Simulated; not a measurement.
Bulk modulus B0 of some elemental metals

Method: PBE (PAW). References are measured values corrected to a static lattice or taken at low temperature (these still hold zero-point motion). The table is a random draw of 14 from 35 solids with such references.

Values in GPa.

```csv
solid,reference,PBE,error (%)
hcp Hf,110,107,-2.7
hcp Tl,37.4,26.2,-30
bcc Mo,265 (265–278),259,-2.3
hcp Tc,303,300,-1.0
hcp Cd,53.8§ (50.7–53.8),38.4,-29
hcp Zn,69.7 (64.7–69.7),62.5,-10.3
fcc Pb,47,39.2,-16.6
hcp Y,41.7 (37.3–41.7),40.8,-2.2
fcc Au,182,139,-24
bcc K,3.75,?,?
hcp Co,193,215,+11.4
hcp Os,425,397,-6.6
hcp Ru,318 (318–336),311,-2.2
hcp Re,369,364,-1.4
```

Q: Estimate the withheld PBE value.

A: The errors of the other rows run from -30 % to +11.4 %, with a median of -2.7 %; carried to the reference 3.75 it gives 3.65 GPa. The run gives 3.58 GPa (-4.5 %); the row was picked among those where that median comes within half of the row's own error. Over these 14 solids the mean error is -8.6 %, the mean absolute error 10.2 % (median 5.6 %), and the worst case hcp Tl at -30 %; the value is too low in 13 of 14 cases. Over all 35 the mean error is -5.9 % and the mean absolute error 8.4 % (median 5.3 %).

Spin–orbit coupling is left out, also for the solids with elements from indium on (hcp Hf, hcp Tl, fcc Pb, fcc Au, hcp Os, hcp Re); its size isn't shown.

† marks references with one source in our tables, § those from which another value on file, of any temperature, differs by over 15 %.

Brackets give the range of some of our sources, which can hold other temperatures; the differing value behind the § of hcp Cd lies outside its bracket.

Differences are worked out from the printed values.

Each level is taken at its own relaxed cell. For hcp Tl that cell is over a tenth larger than the published one: PBE overexpands this metal, which goes with its low bulk modulus. The program's density-functional and Hartree–Fock values are scalar-relativistic unless marked +SOC, with PAW data made under PBE.

The program's runs of these crystals have no spin polarisation, but for hcp Co.

Density-functional runs with spin start from parallel moments for hcp Co.

Not in this set, of the elemental metals with a reference value in our tables and a result at some level: 6 for sources at odds (hcp Be, fcc Ca, antiferromagnetic bcc Cr, bcc Rb, hcp Sc and 1 more); 3 for a reference at room or unstated temperature (double-hcp La, hcp Lu, white tin (β-Sn)). These can be a level's worst cases. Values held back for tests aren't counted. Layered and molecular crystals are counted apart. The metals Ce to Yb are counted apart.

References as tabulated in doi:10.1021/acs.jctc.3c00612; Levämäki et al. (2014), arXiv:1402.3671; Lejaeghere et al. (2013), arXiv:1204.2733; Mejia-Rodriguez and Trickey (2018), arXiv:1807.09216.

The program is a quantum-chemistry and plane-wave code.
